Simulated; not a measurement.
In r²SCAN in a plane-wave PAW code, Ti in the hcp (Mg type) structure (P6_3/mmc) relaxes to a = 2.935 Å, c = 4.641 Å. Ti has 12 nearest neighbours from 2.87 Å (anticuboctahedral).

Electronic character: metallic (no gap).

An equation-of-state fit gives a bulk modulus of 1170 kbar. The relaxed-ion elastic constants in GPa are C11 = 178, C12 = 98.3, C13 = 76.1, C33 = 197, C44 = 47.9. The elastic constants imply a Debye temperature near 411 K. The highest mode at Γ lies at 181 cm⁻¹.

Measured, for comparison: V (Å³/atom) 17.50 [static lattice; 0 K; as given in K. Lejaeghere, V. Van Speybroeck, G. Van Oost et al., Critical reviews in solid state and materials sciences (2013), arXiv:1204.2733] against 17.31; B₀ (GPa) 108 [static lattice; 0 K; as given in Vázquez-Parga, Fernández-Martínez, Viñes, J. Chem. Theory Comput. (2023), doi:10.1021/acs.jctc.3c00612] against 117; C11 (GPa) 176 [0 K or low temperature; 4 K; as given in Alberto Ferrari, Malte Schröder, Yury Lysogorskiy et al., Modelling and Simulation in Materials Science and Engineering (2019), arXiv:1905.01197] against 178. The calculation is for a static lattice.

Symmetry was held in the r²SCAN relaxation; of distortions, only those at the zone centre were tested. The run is not spin-polarised. As this level gives no gap, shear constants depend on the k-mesh and smearing (Fermi–Dirac, 0.1 eV here). As this level gives no gap, phonon frequencies hold no LO–TO term and depend on the k-mesh and smearing (Fermi–Dirac, 0.1 eV here). Axis ratios of metals converge slowly with the k-mesh, so a and c are less sure than the volume.

Potentials: the later of the program's two PAW sets.
